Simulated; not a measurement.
# SiH₂ (singlet): one geometry, many settings at angle H2–Si1–H3 = 140.1°

Aim: run SiH₂ (singlet) at one geometry under a spread of methods and options, and see what each costs and gives.

Program: an electronic-structure code, Gaussian basis. Level of theory: the settings change from run to run. These are calculated values, not measurements.

9 further runs of the same task are left out: 1 for a mislabelled method, 7 that didn't finish, 1 set aside as unsound or not needed.

## Step 1: The geometry

The geometry derives from a PBE0/def2-TZVP stationary point (not a proven minimum). One angle is set to the value named; bond lengths are kept.

3 atoms, charge 0, spin multiplicity 1.

Atoms are counted from 1 here; the program's logs count them from 0.

Bond lengths: Si1–H2 1.526 Å, Si1–H3 1.526 Å. Angles: H2–Si1–H3 140.1°.

## Step 2: BCCD on RHF/cc-pVDZ

in.yaml reads:

```yaml
crystal:
  periodic: [false, false, false]
  atoms:
    - {symbol: Si, position_ang: [0.000000, -0.034859, 0.000000]}
    - {symbol: H, position_ang: [0.000000, 0.485655, -1.433991]}
    - {symbol: H, position_ang: [0.000000, 0.485655, 1.433991]}
basis:
  gaussian: {orbitals: cc-pVDZ}
magnetization: {spin_polarized: false}
correlation: {method: bccd, electrons: valence, diis_vectors: 12}
output: {forces: true}
```

Run with:

```console
dft run in.yaml --threads 1 --pin off --events-out ev --progress --plain --max-ram 2393MiB
```

Log (excerpt; [...] marks lines left out):

```text
Functional definition: HF
  name "HF"
  cite "Fock, Z. Phys. 61, 126 (1930) doi:10.1007/BF01340294"
  parent pbe
[...]
271 factors; integrals over basis functions are off by at most 1.2e-3 eV
[...]
mean field -7890.36407492 eV, -289.9655314723 hartree, gradient 1.7e-6 eV, S^2 0.000000; 1 other end points of the search recorded, 0 dependent functions left out; unrestricted orbitals would lower it
determinant -7890.36407492 eV, -289.9655314723 hartree, with singles and doubles -7893.62905003 eV, -290.0855170945 hartree
determinant -7887.96622917 eV, -289.8774122664 hartree, with singles and doubles -7891.04492244 eV, -289.9905521572 hartree
5 core orbitals not correlated: weight in the atoms' cores, before any rotation towards them, 1.000 or more for the frozen orbitals, at most 0.000 for the correlated occupied ones
reference -7890.36407492 eV, -289.9655314723 hartree; 3, 3 occupied and 20, 20 virtual orbitals, 271 factors
second order -2.43366953 eV of doubles, -0.00000000 eV of singles
cycle   1  -3.26343923 eV  change    1.5e-3 eV  update   2.5e-3
[...]
cycle  10  -3.26269530 eV  change    1.9e-7 eV  update   4.9e-7
[...]
Total energy: -7893.62677022 eV, -290.0854333131 hartree
Atom 0 at     0.000000    -0.034859     0.000000 Å, force    -0.000000    -3.708007     0.000000 eV/Å
Atom 1 at     0.000000     0.485655    -1.433991 Å, force     0.000000     1.854003     0.585727 eV/Å
Atom 2 at     0.000000     0.485655     1.433991 Å, force    -0.000000     1.854003    -0.585727 eV/Å
Dipole moment:     0.000000     0.305429    -0.000000 e Å
```

It took 0.33 s on 1 thread of Intel Xeon 6975P-C, shared host.

From the report: correlation -3.2627 eV; largest double amplitude 0.17.

## Step 3: BCCD(T) on RHF/cc-pVDZ

Edit in.yaml of step 2 so:

```diff
@@ -9,3 +9,3 @@
 magnetization: {spin_polarized: false}
-correlation: {method: bccd, electrons: valence, diis_vectors: 12}
+correlation: {method: bccd_t, electrons: all}
 output: {forces: true}
```

Launched as before.

Log (excerpt; [...] marks lines left out):

```text
Functional definition: HF
  name "HF"
  cite "Fock, Z. Phys. 61, 126 (1930) doi:10.1007/BF01340294"
  parent pbe
[...]
271 factors; integrals over basis functions are off by at most 1.2e-3 eV
[...]
mean field -7890.36407492 eV, -289.9655314723 hartree, gradient 1.7e-6 eV, S^2 0.000000; 1 other end points of the search recorded, 0 dependent functions left out; unrestricted orbitals would lower it
determinant -7890.36407492 eV, -289.9655314723 hartree, with singles and doubles -7893.78665835 eV, -290.0913090937 hartree
determinant -7887.96622917 eV, -289.8774122664 hartree, with singles and doubles -7891.20021465 eV, -289.9962590408 hartree
reference -7890.36407492 eV, -289.9655314723 hartree; 8, 8 occupied and 20, 20 virtual orbitals, 271 factors
second order -2.60412780 eV of doubles, -0.00000000 eV of singles
cycle   1  -3.42099637 eV  change    1.6e-3 eV  update   2.4e-3
[...]
cycle  10  -3.42031777 eV  change    1.1e-7 eV  update   4.9e-7
perturbative correction -0.08715549 eV, -0.0032029050 hartree
[...]
Total energy: -7893.87154818 eV, -290.0944287372 hartree
Atom 0 at     0.000000    -0.034859     0.000000 Å, force     0.000000    -3.658947    -0.000000 eV/Å
Atom 1 at     0.000000     0.485655    -1.433991 Å, force    -0.000000     1.829474     0.561849 eV/Å
Atom 2 at     0.000000     0.485655     1.433991 Å, force     0.000000     1.829474    -0.561849 eV/Å
Dipole moment:    -0.000000     0.297471    -0.000000 e Å
```

Wall time 0.54 s (1 thread of Intel Xeon 6975P-C, shared host).

From the report: correlation -3.5075 eV; largest double amplitude 0.17.

## Step 4: MP2 on RHF/def2-mTZVP

Edit in.yaml of step 3 so:

```diff
@@ -7,5 +7,5 @@
 basis:
-  gaussian: {orbitals: cc-pVDZ}
+  gaussian: {orbitals: def2-mTZVP, point_charges: [{charge: -0.50, position_ang: [4.789, -0.294, 0.439]}]}
 magnetization: {spin_polarized: false}
-correlation: {method: bccd_t, electrons: all}
+correlation: {method: mp2, electrons: outside_noble_gas}
 output: {forces: true}
```

Same command.

Log (excerpt; [...] marks lines left out):

```text
Functional definition: HF
  name "HF"
  cite "Fock, Z. Phys. 61, 126 (1930) doi:10.1007/BF01340294"
  parent pbe
[...]
255 factors; integrals over basis functions are off by at most 7.1e-4 eV
[...]
mean field -7890.35846562 eV, -289.9653253345 hartree, gradient 3.8e-6 eV, S^2 0.000000; 0 other end points of the search recorded, 0 dependent functions left out; unrestricted orbitals would lower it
5 core orbitals not correlated: weight in the atoms' cores, before any rotation towards them, 1.000 or more for the frozen orbitals, at most 0.000 for the correlated occupied ones
reference -7890.35846562 eV, -289.9653253345 hartree; 3, 3 occupied and 20, 20 virtual orbitals, 255 factors
second order -1.89686026 eV of doubles, -0.00000000 eV of singles
[...]
Total energy: -7892.25532588 eV, -290.0350336633 hartree
Atom 0 at     0.000000    -0.034859     0.000000 Å, force    -0.207888    -3.811868     0.021142 eV/Å
Atom 1 at     0.000000     0.485655    -1.433991 Å, force     0.134127     1.897018     0.828415 eV/Å
Atom 2 at     0.000000     0.485655     1.433991 Å, force     0.124968     1.883918    -0.842121 eV/Å
Dipole moment:     0.080913     0.390068     0.009811 e Å
```

Run time: 0.12 s. Hardware: 1 thread of Intel Xeon 6975P-C, shared host.

## Step 5: NEVPT2(6,4)/cc-pVDZ

in.yaml reads:

```yaml
crystal:
  periodic: [false, false, false]
  atoms:
    - {symbol: Si, position_ang: [0.000000, -0.034859, 0.000000]}
    - {symbol: H, position_ang: [0.000000, 0.485655, -1.433991]}
    - {symbol: H, position_ang: [0.000000, 0.485655, 1.433991]}
basis:
  gaussian: {orbitals: cc-pVDZ}
correlation: {method: sc_nevpt2, electrons: all, active_space: {window: {electrons: 6, orbitals: 4}}}
```

Launched as before.

Log (excerpt; [...] marks lines left out):

```text
Functional definition: HF
  name "HF"
  cite "Fock, Z. Phys. 61, 126 (1930) doi:10.1007/BF01340294"
  parent pbe
[...]
271 factors; integrals over basis functions are off by at most 1.2e-3 eV
[...]
mean field -7890.36407492 eV, -289.9655314723 hartree, gradient 1.7e-6 eV, S^2 0.000000; 0 other end points of the search recorded, 0 dependent functions left out; unrestricted orbitals would lower it
reference -7890.36407492 eV, -289.9655314723 hartree; 8, 8 occupied and 20, 20 virtual orbitals, 271 factors
state -7890.98912602 eV, -289.9885016767 hartree
state -7890.98912602 eV, -289.9885016767 hartree; corrected -7892.84922428 eV, -290.0568590269 hartree
state -7890.83225461 eV, -289.9827367588 hartree
state -7890.83225461 eV, -289.9827367588 hartree; corrected -7892.70353341 eV, -290.0515049861 hartree
state -7890.98912602 eV, -289.9885016767 hartree; corrected -7892.84922428 eV, -290.0568590269 hartree
[...]
Total energy: -7892.84922428 eV, -290.0568590269 hartree
```

Wall time 0.27 s (1 thread of Intel Xeon 6975P-C, shared host).

From the report: 6 determinants; active occupations 2.00, 2.00, 1.85, 0.15.

## Step 6: CCSD(T) on UHF/cc-pVDZ

Edit in.yaml of step 5 so:

```diff
@@ -8,2 +8,4 @@
   gaussian: {orbitals: cc-pVDZ}
-correlation: {method: sc_nevpt2, electrons: all, active_space: {window: {electrons: 6, orbitals: 4}}}
+magnetization: {spin_polarized: true, initial_magnetization: 0}
+correlation: {method: ccsd_t, electrons: all}
+output: {forces: true}
```

Launched as before.

Log (excerpt; [...] marks lines left out):

```text
Functional definition: HF
  name "HF"
  cite "Fock, Z. Phys. 61, 126 (1930) doi:10.1007/BF01340294"
  parent pbe
[...]
271 factors; integrals over basis functions are off by at most 1.2e-3 eV
[...]
mean field -7891.02197292 eV, -289.9897087781 hartree, gradient 1.3e-6 eV, S^2 0.858349; 12 other end points of the search recorded, 0 dependent functions left out
determinant -7891.02197292 eV, -289.9897087781 hartree, with singles and doubles -7893.93903260 eV, -290.0969087441 hartree
determinant -7890.64787274 eV, -289.9759608500 hartree, with singles and doubles -7893.71851641 eV, -290.0888049233 hartree
determinant -7891.02197292 eV, -289.9897087781 hartree, with singles and doubles -7893.94503940 eV, -290.0971294899 hartree
determinant -7890.64787274 eV, -289.9759608500 hartree, with singles and doubles -7893.74077676 eV, -290.0896229762 hartree
determinant -7890.36407492 eV, -289.9655314723 hartree, with singles and doubles -7893.78641891 eV, -290.0913002944 hartree
determinant -7887.96622917 eV, -289.8774122665 hartree, with singles and doubles -7891.19650633 eV, -289.9961227627 hartree
reference -7891.02197292 eV, -289.9897087781 hartree; 8, 8 occupied and 20, 20 virtual orbitals, 271 factors
second order -2.21775598 eV of doubles, -0.00000000 eV of singles
cycle   1  -2.92306598 eV  change    5.0e-7 eV  update   2.0e-6
[...]
cycle   4  -2.92306471 eV  change   -2.7e-8 eV  update   1.5e-7
perturbative correction -0.08159925 eV, -0.0029987172 hartree
WARN: the results are in doubt because among natural orbitals full CI differs from the method by +0.161 eV
[...]
Total energy: -7894.02663688 eV, -290.1001281419 hartree
Atom 0 at     0.000000    -0.034859     0.000000 Å, force    -0.000000    -1.651561    -0.000000 eV/Å
Atom 1 at     0.000000     0.485655    -1.433991 Å, force     0.000000     0.825780     0.719410 eV/Å
Atom 2 at     0.000000     0.485655     1.433991 Å, force     0.000000     0.825780    -0.719410 eV/Å
Dipole moment:     0.000000     0.133424    -0.000000 e Å
In doubt: among natural orbitals full CI differs from the method by +0.161 eV
```

Wall time 2.3 s (1 thread of Intel Xeon 6975P-C, shared host).

From the report: ⟨S²⟩ of the determinant 0.858 (pure singlet: 0.00); correlation -3.0047 eV; T1 0.011; largest double amplitude 0.15. The determinant is far from a pure spin state, so its energy mixes those of several spin states (harmless only where they are near-degenerate, as at dissociation). The program marks this result as in doubt; its last lines say why.

## Step 7: CCSDT(Q)/B on RHF/6-31G*

in.yaml reads:

```yaml
crystal:
  periodic: [false, false, false]
  atoms:
    - {symbol: Si, position_ang: [0.000000, -0.034859, 0.000000]}
    - {symbol: H, position_ang: [0.000000, 0.485655, -1.433991]}
    - {symbol: H, position_ang: [0.000000, 0.485655, 1.433991]}
basis:
  gaussian: {orbitals: "6-31G*"}
magnetization: {spin_polarized: false}
correlation: {method: ccsdt_q_b, electrons: all}
scf: {lower_state_search: full}
output: {forces: true}
```

Same command.

Log (excerpt; [...] marks lines left out):

```text
Functional definition: HF
  name "HF"
  cite "Fock, Z. Phys. 61, 126 (1930) doi:10.1007/BF01340294"
  parent pbe
[...]
380 factors; integrals over basis functions are off by at most 3.2e-8 eV
[...]
mean field -7889.79865449 eV, -289.9447526549 hartree, gradient 2.1e-6 eV, S^2 0.000000; 1 other end points of the search recorded, 0 dependent functions left out; unrestricted orbitals would lower it
determinant -7889.79865449 eV, -289.9447526549 hartree, with singles and doubles -7892.69337748 eV, -290.0511317628 hartree
determinant -7887.40494357 eV, -289.8567854012 hartree, with singles and doubles -7890.11328676 eV, -289.9563151774 hartree
reference -7889.79865449 eV, -289.9447526549 hartree; 8, 8 occupied and 15, 15 virtual orbitals, 380 factors
second order -2.16920579 eV of doubles, -0.00000000 eV of singles
cycle   1  -2.61353251 eV  change   -4.4e-1 eV  update   6.9e-2
[...]
cycle  14  -2.99161258 eV  change   -5.1e-7 eV  update   9.9e-7
perturbative correction -0.00280609 eV, -0.0001031219 hartree
[...]
Total energy: -7892.79307316 eV, -290.0547955114 hartree
Atom 0 at     0.000000    -0.034859     0.000000 Å, force     0.000000    -3.710284    -0.000000 eV/Å
Atom 1 at     0.000000     0.485655    -1.433991 Å, force    -0.000000     1.855142     0.534512 eV/Å
Atom 2 at     0.000000     0.485655     1.433991 Å, force    -0.000000     1.855142    -0.534512 eV/Å
Dipole moment:    -0.000000     0.384119    -0.000000 e Å
```

It took 12 s on 1 thread of Intel Xeon 6975P-C, shared host; peak memory 0.28 GiB.

From the report: correlation -2.9944 eV; T1 0.010; largest double amplitude 0.21.

## Step 8: The runs in one table

Where basis and cores are those of an earlier FCI/cc-pVDZ run (-7893.7385 eV), and the state is the same kind, the miss against it is given. † marks a result that the program doubts.

| level | correlated | functions | energy (eV) | from FCI (meV) | time |
| --- | --- | --- | --- | --- | --- |
| BCCD on RHF/cc-pVDZ | valence | 28 | -7893.6268 | 111.8 | 0.33 s |
| BCCD(T) on RHF/cc-pVDZ | all | 28 | -7893.8715 |  | 0.54 s |
| MP2 on RHF/def2-mTZVP (beside a point charge) | outside noble gas | 28 | -7892.2553 |  | 0.12 s |
| NEVPT2(6,4)/cc-pVDZ | all | 28 | -7892.8492 |  | 0.27 s |
| CCSD(T) on UHF/cc-pVDZ † | all | 28 | -7894.0266 |  | 2.3 s |
| CCSDT(Q)/B on RHF/6-31G* | all | 23 | -7892.7931 |  | 12 s |

## Step 9: Summary of results

```
quantity                                                  value
    runs                                                      6
quickest  MP2 on RHF/def2-mTZVP (beside a point charge), 0.12 s
 slowest                         CCSDT(Q)/B on RHF/6-31G*, 12 s
```

Total energies in different bases, with other cores or another treatment of relativity can't be set against each other. CCSDT(Q)/B on RHF/6-31G* took 96 times as long as MP2 on RHF/def2-mTZVP (beside a point charge); the jobs differ in more than the method.
